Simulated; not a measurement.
Computed properties of V

V (bcc (W type), Im-3m), a = 2.926 Å, b = 2.926 Å, c = 2.926 Å, α = 90.00°, β = 90.00°, γ = 90.00°; the cell used has 1 atom.

Space group Im-3m (No. 229), bcc (W type); conventional cell a = b = c = 2.9259 Å, α = β = γ = 90.00°.

Method: DFT-LDA with PAW potentials. Structure relaxed to zero pressure with the same functional. Other levels are named where they apply.

### Cell and energy

```yaml
volume_per_atom: 12.52 Å³
density: 6.75 g/cm³
```

### Electronic structure

```yaml
electronic_character: metallic (no gap)
Density of states at the Fermi level: 1.7 states/eV per atom (mean over ±0.08 eV)
```

### Magnetism

```yaml
magnetic_order: non-magnetic (starting moments vanished)
```

### Mechanics

```yaml
Bulk modulus (Birch–Murnaghan fit): 210 GPa
Pressure derivative B′: 3.8
Elastic constants (relaxed ions, GPa): C11 = 314, C12 = 158, C44 = 11.4
mechanical_stability: stable (all eigenvalues of C positive)
hill_bulk_and_shear_moduli: 210 and 27.6 GPa
Young's modulus: 79.4 GPa
Poisson's ratio: 0.44
debye_temperature_from_the_elastic_constants: 295 K
```

Measured values beside these (the calculation is for a static lattice, so differences also hold thermal and zero-point effects unless the basis says static lattice):

```tsv
quantity	measured	LDA	basis and source
a (Å)	3.021	2.926	static lattice; 0 K; static lattice: zero-point anharmonic expansion removed; as given in Daniel Mejia-Rodriguez, S. B. Trickey, Physical review. B. (2018), arXiv:1807.09216
B₀ (GPa)	161	210	static lattice; 0 K; corrected for temperature and zero-point phonon effects; as given in H. Levämäki, M. P. J. Punkkinen, K. Kokko et al., Physical Review B (2014), arXiv:1402.3671
C11 (GPa)	232	314	0 K or low temperature; 0 K; extrapolated to 0 K; zero-point effects included; as given in Rui Wang, Xiaoxiao Ma, Linfeng Zhang et al., Physical Review Materials (2022), arXiv:2209.12322
C12 (GPa)	119	158	0 K or low temperature; 0 K; extrapolated to 0 K; zero-point effects included; as given in Rui Wang, Xiaoxiao Ma, Linfeng Zhang et al., Physical Review Materials (2022), arXiv:2209.12322
C44 (GPa)	46.0	11.4	0 K or low temperature; 0 K; extrapolated to 0 K; zero-point effects included; as given in Rui Wang, Xiaoxiao Ma, Linfeng Zhang et al., Physical Review Materials (2022), arXiv:2209.12322
```

The LDA relaxation kept the symmetry of its start. The workflow began spin-polarised and lost its moments. As this level gives no gap, shear constants depend on the k-mesh and smearing (Fermi–Dirac, 0.1 eV here). On the denser mesh and wider smearing of the elastic run this cell carries a stress of 0.4 GPa.

Potentials: the earlier of the program's two PAW sets. The files were generated under PBE; for other functionals the program regenerates the frozen cores, and for LDA and PBEsol the local potential too.
